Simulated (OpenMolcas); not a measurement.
# NH (imidogen): a chain of runs

Wanted: a single-point energy (UHF/6-31G*), then a single-point energy (CASSCF(2,2)/6-31G*), then a single-point energy (CASPT2(2,2)/6-31G*), then the energy (SC-NEVPT2(2,2)/6-31G*), then the energy (MRCI(2,2)/6-31G*) of NH (imidogen). 

Program for the calculation: OpenMolcas 26.06.

**What is known from experiment.**

Q: What is the bond length?
A: The isotope-independent Born–Oppenheimer equilibrium distance is 103.606721 ± 0.000013 pm, derived from a Dunham analysis of rotational and ro-vibrational data for NH, ¹⁵NH, ND and ¹⁵ND [1].

Q: What are the rotational constants of ¹⁵ND?
A: Millimetre and submillimetre-wave spectroscopy of a discharge in ¹⁵N₂, D₂ and argon, in a cell cooled by liquid nitrogen, gives B₀ = 261083.4809 ± 0.0096 MHz and B₁ = 253597.797 ± 0.024 MHz, with 1σ statistical errors [1]. Zero-point motion places B₀ about 1.4 % below the equilibrium constant, as half the step from B₀ to B₁ shows.

Q: How large is the spin-spin splitting?
A: For ¹⁵ND in v = 0, the same spectra give the electron spin-spin parameter λ₀ = 27544.852 ± 0.022 MHz [1]; the zero-field splitting D is 2λ.

Q: What are the hyperfine constants?
A: In v = 0 of ¹⁵ND, the Fermi contact constants b_F are −26.519 ± 0.020 MHz for ¹⁵N and −10.062 ± 0.021 MHz for D, and the dipolar constants c are 95.154 ± 0.056 MHz and 14.236 ± 0.078 MHz [1]. The deuterium quadrupole coupling eQq is 0.271 ± 0.093 MHz [1], so its 1σ error is about a third of the value.

Q: Where does NH emit?
A: A peak at 336.0 nm in the optical emission of an Ar/H₂/N₂ hollow cathode discharge is attributed, with reference to earlier work, to the A ³Π–X ³Σ⁻ band [2]. It is the position of an emission band, not a vertical excitation energy.

Sources

[1] "The rotational spectrum of $^{15}$ND. Isotopic-independent Dunham-type analysis of the imidogen radical" (2018, arXiv:1811.02370)
[2] "Generation of Ammonia in a Pulsed Hollow Cathode Discharge Operated in an Ar/H2/N2 Gas Mixture Detected by Fourier Transform Infrared" (2024, doi:10.1021/acssuschemeng.4c08054)

The runs below aren't set against these values.

**1. Starting point**

The species is NH (2 atoms), meant as a triplet with charge 0. SMILES: `[NH]`. Geometry: the measured bond length.

Bond lengths: N1–H2 1.036 Å.

**2. A single-point energy at UHF/6-31G(d) (spherical functions) (run 1)**

File step1.inp:

```
>>> EXPORT MOLCAS_PRINT=2
&gateway
baslib=$CurrDir
coord
2
bohr
N      0.00000000     0.00000000     0.00000000
H      0.00000000     0.00000000     1.95815311
basis=6-31Gs
group=NoSym
&seward
&scf
uhf
spin=3
scramble=0.25
prorbitals=1 1
```

The basis set 6-31G* is read from a file made from the Basis Set Exchange's data (not shown).

The run is started by

```sh
$ export MOLCAS_MEM=1860
$ pymolcas step1.inp > step1.log
```

Output:

```text
--- Start Module: gateway ---
[...]
--- Stop Module: gateway /rc=_RC_ALL_IS_WELL_ ---
--- Start Module: seward ---
[...]
      Basis functions           16
--- Stop Module: seward /rc=_RC_ALL_IS_WELL_ ---
--- Start Module: scf ---
[...]
       Convergence after  15 Iterations
[...]
::    Total SCF energy                                -54.9584955207
[...]
      Total spin, S                                     1.0047151818
[...]
      Total electronic charge=    8.000000
      Total            charge=   -0.000000
[...]
      Dipole Moment (debye):
      Origin of the operator (angstrom)=    0.0000    0.0000    0.0696
                   X=  1.2946E-06               Y= -2.2518E-06               Z=  1.7414E+00           Total=  1.7414E+00
      Quadrupole Moment (debye*angstrom):
[...]
--- Stop Module: scf /rc=_RC_ALL_IS_WELL_ ---
[...]
```

Run time: 2.7 s. Hardware: 1 thread of Arm Neoverse V2, shared host; peak memory 0.37 GiB.

**3. The energy at CASSCF(2,2)/6-31G(d) (spherical functions) (run 2)**

File step2.inp:

```
>>> EXPORT MOLCAS_PRINT=2

&GATEWAY
  BasLib
  $CurrDir
  Coord
  2
  bohr
  N      0.00000000     0.00000000     0.00000000
  H      0.00000000     0.00000000     1.95815311
  Basis
  6-31Gs
  Group
  NoSym

&SEWARD

&RASSCF
  FileOrb
  $CurrDir/step1.UnaOrb
  Spin
  3
  Nactel
  2 0 0
  Inactive
  3
  Ras2
  2
  OrbListing
  Nothing
  OrbAppear
  Compact
```

The basis set 6-31G* is read from a file made from the Basis Set Exchange's data (not shown).

The run is started by

```sh
$ export MOLCAS_MEM=1860
$ pymolcas step2.inp > step2.log
```

Output:

```text
--- Start Module: gateway ---
[...]
--- Stop Module: gateway /rc=_RC_ALL_IS_WELL_ ---
--- Start Module: seward ---
[...]
      Basis functions           16
--- Stop Module: seward /rc=_RC_ALL_IS_WELL_ ---
--- Start Module: rasscf ---
[...]
      Number of active orbitals                  2
[...]
      Spin quantum number                      1.0
[...]
      Active orbitals                            2
[...]
      Number of CSFs                             1
[...]
      Number of root(s) required                 1
[...]
      Convergence after  7 iterations
[...]
      printout of CI-coefficients larger than  0.05 for root  1
      energy=     -54.951408
      conf/sym  11     Coeff  Weight
             1  uu   1.00000 1.00000
      Natural orbitals and occupation numbers for root  1
      sym 1:   1.000000   1.000000
      ************************************************************************************************************************
      *                                                    Final results                                                     *
[...]
::    RASSCF root number  1 Total energy:    -54.95140831
[...]
      Total electronic charge=    8.000000
      Total            charge=   -0.000000
[...]
      Dipole Moment (debye):
      Origin of the operator (angstrom)=    0.0000    0.0000    0.0696
                   X=  1.2831E-04               Y=  8.1716E-06               Z=  1.7363E+00           Total=  1.7363E+00
      Quadrupole Moment (debye*angstrom):
[...]
--- Stop Module: rasscf /rc=_RC_ALL_IS_WELL_ ---
[...]
```

Run time: 2.7 s. Hardware: 1 thread of Arm Neoverse V2, shared host; peak memory 0.37 GiB.

**4. A single-point energy at CASPT2(2,2)/6-31G(d) (spherical functions) (run 3)**

File step3.input:

```
* HN CASPT2
&gateway
baslib=$CurrDir
coord
2
bohr
N      0.00000000     0.00000000     0.00000000
H      0.00000000     0.00000000     1.95815311
basis=6-31Gs
group=NoSym
&seward
&rasscf
fileorb=$CurrDir/step2.RasOrb
spin=3
nactel=2 0 0
inactive=3
ras2=2
orblisting=Nothing
orbappear=Compact
&caspt2
imaginary=0.1
frozen=1
```

The basis set 6-31G* is read from a file made from the Basis Set Exchange's data (not shown).

The run is started by

```sh
$ export MOLCAS_MEM=1860
$ pymolcas step3.input > step3.log
```

Output:

```text
--- Start Module: gateway ---
[...]
--- Stop Module: gateway /rc=_RC_ALL_IS_WELL_ ---
[...]
      Basis functions           16
[...]
--- Start Module: rasscf ---
[...]
      Number of active orbitals                  2
[...]
      Spin quantum number                      1.0
[...]
      Active orbitals                            2
[...]
      Number of CSFs                             1
[...]
      Number of root(s) required                 1
[...]
      Convergence after  4 iterations
[...]
      printout of CI-coefficients larger than  0.05 for root  1
      energy=     -54.951408
      conf/sym  11     Coeff  Weight
             1  uu   1.00000 1.00000
      Natural orbitals and occupation numbers for root  1
      sym 1:   1.000000   1.000000
      ************************************************************************************************************************
      *                                                    Final results                                                     *
[...]
::    RASSCF root number  1 Total energy:    -54.95140831
[...]
      Total electronic charge=    8.000000
      Total            charge=   -0.000000
[...]
      Dipole Moment (debye):
      Origin of the operator (angstrom)=    0.0000    0.0000    0.0696
                   X=  4.1918E-05               Y=  2.5325E-06               Z=  1.7363E+00           Total=  1.7363E+00
      Quadrupole Moment (debye*angstrom):
[...]
--- Stop Module: rasscf /rc=_RC_ALL_IS_WELL_ ---
--- Start Module: caspt2 ---
[...]
      E2 (Variational):          -0.1077884472
      Total energy:             -55.0591967540
[...]
      Reference weight:           0.96757
[...]
::    CASPT2 Root  1     Total energy:    -55.05919675
[...]
--- Stop Module: caspt2 /rc=_RC_ALL_IS_WELL_ ---
[...]
```

Run time: 2.9 s. Hardware: 1 thread of Arm Neoverse V2, shared host; peak memory 0.37 GiB.

**5. A single-point energy at SC-NEVPT2(2,2)/6-31G(d) (spherical functions) (run 4)**

File step4.inp:

```
>>> EXPORT MOLCAS_PRINT=2

&GATEWAY
  BasLib = $CurrDir
  Coord
  2
  bohr
  N      0.00000000     0.00000000     0.00000000
  H      0.00000000     0.00000000     1.95815311
  Basis = 6-31Gs
  Group = NoSym

&SEWARD

&RASSCF
  FileOrb = $CurrDir/step2.RasOrb
  Spin = 3
  Nactel = 2 0 0
  Inactive = 3
  Ras2 = 2
  OrbListing = Nothing
  OrbAppear = Compact

&CASPT2
  SC-NEVPT2
  Frozen = 1
```

The basis set 6-31G* is read from a file made from the Basis Set Exchange's data (not shown).

The run is started by

```sh
$ export MOLCAS_MEM=1860
$ pymolcas step4.inp > step4.log
```

Output:

```text
--- Start Module: gateway ---

                                              &GATEWAY

                       available to each process: 1.9 GB of memory, 1 thread

 Basis Set     1 Label: N.6-31GS
 Basis set is read from library:.
 basistype.tbl is not found

 Basis Set     2 Label: H.6-31GS
 Basis set is read from library:.
 basistype.tbl is not found

++    Symmetry information:
      ---------------------

                    Character Table for C1

[... 178 lines left out ...]
      Note: transformation to natural orbitals
[... 7 lines left out ...]
      Natural orbitals and occupation numbers for root  1
[... 20 lines left out ...]
      Final state energy(ies):
[... 60 lines left out ...]
      Natural orbitals for root   1 are written to the RASORB.1 file
[... 75 lines left out ...]
 Compute H0 matrices for state    1
[... 14 lines left out ...]
--- Stop Module: caspt2 /rc=-6 ---

.########################.
.# Non-zero return code #.
.########################.

    Timing: Wall=2.57 User=0.99 System=0.24
```

Run time: 2.8 s. Hardware: 1 thread of Arm Neoverse V2, shared host; peak memory 0.37 GiB.

The job broke off with an error.

**6. A single-point energy at MRCI(2,2)/6-31G(d) (spherical functions) (run 5)**

File step5.inp:

```
&GATEWAY
 BasLib = $CurrDir
 Coord
 2
 bohr
 N      0.00000000     0.00000000     0.00000000
 H      0.00000000     0.00000000     1.95815311
 Basis = 6-31Gs
 Group = NoSym

&SEWARD

&RASSCF
 FileOrb = $CurrDir/step2.RasOrb
 Spin = 3
 Nactel = 2 0 0
 Inactive = 3
 Ras2 = 2
 OrbListing = Nothing
 OrbAppear = Compact

&MOTRA
 LumOrb
 Frozen = 1

&GUGA
 Electrons = 6
 Spin = 3
 Inactive = 2
 Active = 2
 CIAll = 1

&MRCI
 SDCI
```

The basis set 6-31G* is read from a file made from the Basis Set Exchange's data (not shown).

The run is started by

```sh
$ export MOLCAS_MEM=1860
$ pymolcas step5.inp > step5.log
```

Output:

```text
--- Start Module: gateway ---
[...]
--- Stop Module: gateway /rc=_RC_ALL_IS_WELL_ ---
[...]
      Basis functions           16
[...]
      Number of active orbitals                  2
[...]
      Spin quantum number                      1.0
[...]
      Active orbitals                            2
[...]
      Number of CSFs                             1
[...]
      Number of root(s) required                 1
[...]
      Convergence after  4 iterations
[...]
      printout of CI-coefficients larger than  0.05 for root  1
      energy=     -54.951408
      conf/sym  11     Coeff  Weight
             1  uu   1.00000 1.00000
      Natural orbitals and occupation numbers for root  1
      sym 1:   1.000000   1.000000
      ************************************************************************************************************************
      *                                                    Final results                                                     *
[...]
::    RASSCF root number  1 Total energy:    -54.95140831
[...]
      Dipole Moment (debye):
      Origin of the operator (angstrom)=    0.0000    0.0000    0.0696
                   X=  4.1918E-05               Y=  2.5325E-06               Z=  1.7363E+00           Total=  1.7363E+00
      Quadrupole Moment (debye*angstrom):
[...]
--- Start Module: guga ---
[...]
--- Stop Module: guga /rc=_RC_ALL_IS_WELL_ ---
--- Start Module: mrci ---
[...]
       (But an ACPF correction will be computed)
       USE THE DEFAULT ACPF G-VALUE GFAC=  0.33333333333333331
[...]
                      CI ENERGY:   -55.07291240
[...]
                ACPF CORRECTION:    -0.00360164
[...]
      Total electronic charge=    8.000000
      Total            charge=    0.000000
[...]
     ACPF CORRECTION:     -0.00360164
[...]
  CI State   1     Total energy:    -55.07291240     QDav:     -0.00548373     QACPF:     -0.00360164
[...]
```

Wall time 1.6 s (1 thread of Arm Neoverse V2, shared host); peak memory 0.37 GiB.

**7. Outcome**

| quantity | value |
| --- | --- |
| run 1, UHF/6-31G*: total energy | -54.95850 Eh |
| run 1, UHF/6-31G*: dipole moment | 1.74 D |
| run 1, UHF/6-31G*: HOMO energy (highest over α and β) | -13.68 eV |
| run 1, UHF/6-31G*: LUMO energy (lowest over α and β) | 4.20 eV |
| run 1, UHF/6-31G*: ⟨S²⟩ | 2.014 |
| run 2, CASSCF(2,2)/6-31G*: total energy | -54.95141 Eh |
| run 2, CASSCF(2,2)/6-31G*: dipole moment (CASSCF density) | 1.74 D |
| run 3, CASPT2(2,2)/6-31G*: total energy | -55.05920 Eh |
| run 3, CASPT2(2,2)/6-31G*: dipole moment (CASSCF density) | 1.74 D |
| run 5, MRCI(2,2)/6-31G*: total energy | -55.07291 Eh |
| run 5, MRCI(2,2)/6-31G*: dipole moment (CASSCF density) | 1.74 D |
| run 4, SC-NEVPT2(2,2)/6-31G* | no result (crashed) |

**Reading.** 1 of the 5 runs did not end normally.
